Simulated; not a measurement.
# BH2O+ (singlet): correlated methods under varied settings

What do other methods and options give for BH2O+ (singlet) at this geometry, and how long do they take?

Program: an electronic-structure code, Gaussian basis. Level of theory: the settings change from run to run. These are calculated values, not measurements.

27 further runs of the same task are left out: 15 for a known fault of the program, 4 that didn't finish, 8 set aside as unsound or not needed. Runs told in other sessions of the task aren't counted.

## (1) What is computed

The geometry is a PBE0/def2-TZVP stationary point (not a proven minimum) of the parent state, kept for this charge and spin.

4 atoms, charge 1, spin multiplicity 1.

Atoms are counted from 1 here; the program's logs count them from 0.

Bond lengths: B1–O2 1.333 Å, B1–H3 1.201 Å, O2–H4 0.961 Å. Angles: O2–B1–H3 121.0°, B1–O2–H4 114.7°.

## (2) CASCI(6,4)/6-31G

Input file in.yaml:

```yaml
crystal:
  periodic: [false, false, false]
  atoms:
    - {symbol: B, position_ang: [0.000000, -0.238444, 0.741561]}
    - {symbol: O, position_ang: [0.000000, 0.160716, -0.530327]}
    - {symbol: H, position_ang: [0.000000, 0.558957, 1.639208]}
    - {symbol: H, position_ang: [0.000000, -0.552553, -1.174989]}
basis:
  gaussian: {orbitals: 6-31G}
total_charge: 1
correlation: {active_space: {window: {electrons: 6, orbitals: 4}, fixed_orbitals: true, states: [{multiplicity: 1, weights: [1, 1, 0.5, 1]}], root: 1}}
```

The run is started by

```sh
$ dft run in.yaml --threads 1 --pin off --events-out ev --progress --plain --max-ram 2393MiB
```

The program printed:

```text
Functional definition: HF
  name "HF"
  cite "Fock, Z. Phys. 61, 126 (1930) doi:10.1007/BF01340294"
  parent pbe
  exchange = exact_x
  correlation = 0
453 factors; integrals over basis functions are off by at most 9.3e-8 eV
mean field evaluation 1: about -2722.6077 eV, gradient 6.2e1 eV
mean field evaluation 2: about -2722.6108 eV, gradient 6.2e1 eV
mean field evaluation 4: about -2730.1399 eV, gradient 3.2e0 eV
mean field evaluation 8: about -2730.1854 eV, gradient 4.6e-4 eV
mean field -2730.18542308 eV, -100.3324637120 hartree, gradient 7.6e-6 eV, S^2 0.000000; 0 other end points of the search recorded, 0 dependent functions left out
reference -2730.18542308 eV, -100.3324637120 hartree; 7, 7 occupied and 15, 15 virtual orbitals, 453 factors
state -2730.37151307 eV, -100.3393023929 hartree
state -2723.47827207 eV, -100.0859804585 hartree
state -2722.16155211 eV, -100.0375918927 hartree
state -2720.70025187 eV, -99.9838900993 hartree
Total energy: -2723.47827207 eV, -100.0859804585 hartree
```

It took 0.12 s on 1 thread of AMD EPYC 7B13, shared host.


## (3) CCSD(T)/cc-pVDZ

Edit in.yaml of step 2 so:

```diff
@@ -8,4 +8,7 @@
 basis:
-  gaussian: {orbitals: 6-31G}
+  gaussian: {orbitals: cc-pVDZ}
 total_charge: 1
-correlation: {active_space: {window: {electrons: 6, orbitals: 4}, fixed_orbitals: true, states: [{multiplicity: 1, weights: [1, 1, 0.5, 1]}], root: 1}}
+magnetization: {spin_polarized: false}
+hamiltonian: {xc: {name: r2SCAN}}
+correlation: {method: ccsd_t, electrons: valence}
+output: {forces: true}
```

Same command.

The program printed, cut to the lines that bear on the results:

```text
Functional definition: r2SCAN
  name "r2SCAN"
  cite "Furness, Kaplan, Ning, Perdew & Sun, J. Phys. Chem. Lett. 11, 8208 (2020) doi:10.1021/acs.jpclett.0c02405"
  cite "Furness, Kaplan, Ning, Perdew & Sun, J. Phys. Chem. Lett. 11, 9248 (2020) doi:10.1021/acs.jpclett.0c03077"
  parent r2scan
[...]
346 factors; integrals over basis functions are off by at most 1.4e-3 eV
[...]
mean field -2744.90139202 eV, -100.8732655958 hartree, gradient 6.4e-7 eV, S^2 0.000000; 0 other end points of the search recorded, 0 dependent functions left out
2 core orbitals not correlated: weight in the atoms' cores, before any rotation towards them, 1.000 or more for the frozen orbitals, at most 0.000 for the correlated occupied ones
reference -2731.55369421 eV, -100.3827467488 hartree; 5, 5 occupied and 31, 31 virtual orbitals, 346 factors
second order -7.49806970 eV of doubles, -0.25075640 eV of singles
cycle   1  -7.29477002 eV  change    4.4e-1 eV  update   1.1e-1
[...]
cycle  10  -7.68584403 eV  change   -9.5e-7 eV  update   7.1e-6
perturbative correction -0.27663823 eV, -0.0101662674 hartree
[...]
Total energy: -2739.51617647 eV, -100.6753625745 hartree
Atom 0 at     0.000000    -0.238444     0.741561 Å, force     0.000000     4.172069    -3.330093 eV/Å
Atom 1 at     0.000000     0.160716    -0.530327 Å, force     0.000000    -2.501453     3.550024 eV/Å
Atom 2 at     0.000000     0.558957     1.639208 Å, force     0.000000    -1.203386     1.359150 eV/Å
Atom 3 at     0.000000    -0.552553    -1.174989 Å, force     0.000000    -0.467230    -1.579082 eV/Å
Dipole moment:    -0.000000    -0.514994     0.316838 e Å
```

It took 1.9 s on 1 thread of AMD EPYC 7B13, shared host.

From the report: correlation -7.9625 eV; T1 0.010; largest double amplitude 0.06. The orbitals are Kohn-Sham ones, so correlation energy and T1 don't compare with those on Hartree-Fock orbitals.

## (4) CCSD(T) on UHF/def2-mTZVP

Edit in.yaml of step 3 so:

```diff
@@ -8,7 +8,7 @@
 basis:
-  gaussian: {orbitals: cc-pVDZ}
+  gaussian: {orbitals: def2-mTZVP}
 total_charge: 1
-magnetization: {spin_polarized: false}
-hamiltonian: {xc: {name: r2SCAN}}
-correlation: {method: ccsd_t, electrons: valence}
+magnetization: {spin_polarized: true, initial_magnetization: 0}
+correlation: {method: ccsd_t, electrons: outside_noble_gas}
+accuracy: high
 output: {forces: true}
```

Same command.

The program printed, cut to the lines that bear on the results:

```text
Functional definition: HF
  name "HF"
  cite "Fock, Z. Phys. 61, 126 (1930) doi:10.1007/BF01340294"
  parent pbe
[...]
935 factors; integrals over basis functions are off by at most 3.6e-9 eV
[...]
mean field -2732.59768046 eV, -100.4211125358 hartree, gradient 1.4e-8 eV, S^2 0.000000; 3 other end points of the search recorded, 0 dependent functions left out
2 core orbitals not correlated: weight in the atoms' cores, before any rotation towards them, 1.000 or more for the frozen orbitals, at most 0.000 for the correlated occupied ones
reference -2732.59768046 eV, -100.4211125358 hartree; 5, 5 occupied and 42, 42 virtual orbitals, 935 factors
second order -7.20084002 eV of doubles, -0.00000000 eV of singles
cycle   1  -7.14848539 eV  change    5.2e-2 eV  update   9.6e-2
[...]
cycle  22  -7.49571421 eV  change   -1.1e-9 eV  update  3.4e-10
perturbative correction -0.27827251 eV, -0.0102263260 hartree
[...]
Total energy: -2740.37166718 eV, -100.7068012781 hartree
Atom 0 at     0.000000    -0.238444     0.741561 Å, force    -0.000000     4.545969    -3.196547 eV/Å
Atom 1 at     0.000000     0.160716    -0.530327 Å, force     0.000000    -2.610882     3.943103 eV/Å
Atom 2 at     0.000000     0.558957     1.639208 Å, force     0.000000    -1.439731     1.052016 eV/Å
Atom 3 at     0.000000    -0.552553    -1.174989 Å, force    -0.000000    -0.495356    -1.798572 eV/Å
Dipole moment:     0.000000    -0.507976     0.335357 e Å
```

Wall time 9.5 s (1 thread of AMD EPYC 7B13, shared host); peak memory 0.3 GiB.

From the report: ⟨S²⟩ of the determinant 0.000 (pure singlet: 0.00); correlation -7.7740 eV; T1 0.025; largest double amplitude 0.06.

## (5) CCSDT/cc-pVDZ

Edit in.yaml of step 4 so:

```diff
@@ -8,7 +8,7 @@
 basis:
-  gaussian: {orbitals: def2-mTZVP}
+  gaussian: {orbitals: cc-pVDZ}
 total_charge: 1
 magnetization: {spin_polarized: true, initial_magnetization: 0}
-correlation: {method: ccsd_t, electrons: outside_noble_gas}
-accuracy: high
-output: {forces: true}
+hamiltonian: {xc: {name: r2SCAN}}
+correlation: {method: ccsdt, electrons: valence}
+scf: {lower_state_search: off}
```

Same command.

The program printed, cut to the lines that bear on the results:

```text
Functional definition: r2SCAN
  name "r2SCAN"
  cite "Furness, Kaplan, Ning, Perdew & Sun, J. Phys. Chem. Lett. 11, 8208 (2020) doi:10.1021/acs.jpclett.0c02405"
  cite "Furness, Kaplan, Ning, Perdew & Sun, J. Phys. Chem. Lett. 11, 9248 (2020) doi:10.1021/acs.jpclett.0c03077"
  parent r2scan
[...]
672 factors; integrals over basis functions are off by at most 1.9e-7 eV
[...]
mean field -2744.90136528 eV, -100.8732646130 hartree, gradient 4.9e-6 eV, S^2 0.000000; 0 other end points of the search recorded, 0 dependent functions left out
2 core orbitals not correlated: weight in the atoms' cores, before any rotation towards them, 1.000 or more for the frozen orbitals, at most 0.000 for the correlated occupied ones
reference -2731.55372236 eV, -100.3827477831 hartree; 5, 5 occupied and 31, 31 virtual orbitals, 672 factors
second order -7.49809206 eV of doubles, -0.25075402 eV of singles
cycle   1  -7.29476261 eV  change    4.4e-1 eV  update   1.3e-1
[...]
cycle  14  -7.96407261 eV  change   -8.4e-7 eV  update   1.0e-6
Total energy: -2739.51779497 eV, -100.6754220532 hartree
Checks for a lower state left out: stability, starts, cluster_reference, orbital_swaps, neighbouring_geometries, increment
```

Wall time 4.9 s (1 thread of AMD EPYC 7B13, shared host).

From the report: ⟨S²⟩ of the determinant 0.000 (pure singlet: 0.00); correlation -7.9641 eV; T1 0.009; largest double amplitude 0.06. The orbitals are Kohn-Sham ones, so correlation energy and T1 don't compare with those on Hartree-Fock orbitals.

## (6) CCSDT(Q)/B on UHF/STO-3G

Edit in.yaml of step 5 so:

```diff
@@ -8,7 +8,6 @@
 basis:
-  gaussian: {orbitals: cc-pVDZ}
+  gaussian: {orbitals: STO-3G, fitting: {mean_field: def2-universal-jkfit}}
 total_charge: 1
 magnetization: {spin_polarized: true, initial_magnetization: 0}
-hamiltonian: {xc: {name: r2SCAN}}
-correlation: {method: ccsdt, electrons: valence}
-scf: {lower_state_search: off}
+correlation: {method: ccsdt_q_b, electrons: all, diis_vectors: 12}
+output: {forces: true}
```

The command is unchanged.

The program printed, cut to the lines that bear on the results:

```text
Functional definition: HF
  name "HF"
  cite "Fock, Z. Phys. 61, 126 (1930) doi:10.1007/BF01340294"
  parent pbe
[...]
188 factors; integrals over basis functions are off by at most 5.1e-3 eV
[...]
mean field -2696.56508808 eV, -99.0969391895 hartree, gradient 2.7e-6 eV, S^2 0.000000; 2 other end points of the search recorded, 0 dependent functions left out
determinant -2696.56508808 eV, -99.0969391895 hartree, with singles and doubles -2699.87032017 eV, -99.2184042284 hartree
determinant -2693.17001559 eV, -98.9721725766 hartree, with singles and doubles -2694.80337973 eV, -99.0321976017 hartree
reference -2696.56508808 eV, -99.0969391895 hartree; 7, 7 occupied and 5, 5 virtual orbitals, 188 factors
second order -2.86718161 eV of doubles, -0.00000000 eV of singles
cycle   1  -2.87776444 eV  change   -1.1e-2 eV  update   1.5e-1
[...]
cycle  15  -3.58668704 eV  change    6.8e-7 eV  update   3.8e-7
perturbative correction 0.03654524 eV, 0.0013430126 hartree
[...]
Total energy: -2700.11522988 eV, -99.2274044943 hartree
Atom 0 at     0.000000    -0.238444     0.741561 Å, force     0.000000     4.246877    -2.933666 eV/Å
Atom 1 at     0.000000     0.160716    -0.530327 Å, force    -0.000000    -0.742871     5.411383 eV/Å
Atom 2 at     0.000000     0.558957     1.639208 Å, force    -0.000000    -1.156795     1.319574 eV/Å
Atom 3 at     0.000000    -0.552553    -1.174989 Å, force     0.000000    -2.347210    -3.797292 eV/Å
Dipole moment:     0.000000    -0.497902     0.106099 e Å
```

Run time: 17 s. Hardware: 1 thread of AMD EPYC 7B13, shared host; peak memory 0.47 GiB.

From the report: ⟨S²⟩ of the determinant 0.000 (pure singlet: 0.00); correlation -3.5501 eV; T1 0.028; largest double amplitude 0.11.

## (7) All runs side by side

Where basis and cores are those of an earlier RCCSDT(Q)/cc-pVDZ run (-2739.5745 eV), and the records show the same count of frozen orbitals and kind of state, the miss against it is given; a blank cell means that this couldn't be shown.

| level | correlated | functions | energy (eV) | from RCCSDT(Q) (meV) | time |
| --- | --- | --- | --- | --- | --- |
| CASCI(6,4)/6-31G (excited root 1 of an average) |  | 22 | -2723.4783 |  | 0.12 s |
| CCSD(T)/cc-pVDZ (on r2SCAN orbitals) | valence | 38 | -2739.5162 | 58.3 | 1.9 s |
| CCSD(T) on UHF/def2-mTZVP | outside noble gas | 49 | -2740.3717 |  | 9.5 s |
| CCSDT/cc-pVDZ (on r2SCAN orbitals) | valence | 38 | -2739.5178 | 56.7 | 4.9 s |
| CCSDT(Q)/B on UHF/STO-3G | all | 12 | -2700.1152 |  | 17 s |

## (8) Results

| quantity | value |
| --- | --- |
| runs | 5 |
| quickest | CASCI(6,4)/6-31G (excited root 1 of an average), 0.12 s |
| slowest | CCSDT(Q)/B on UHF/STO-3G, 17 s |

What this shows: Total energies in different bases, with other cores or another treatment of relativity can't be set against each other. CCSDT(Q)/B on UHF/STO-3G took 142 times as long as CASCI(6,4)/6-31G (excited root 1 of an average); the jobs differ in more than the method. Among the correlated runs with a miss given, it spans +57 to +58 meV. Cores frozen from Kohn-Sham orbitals shift the total energy.
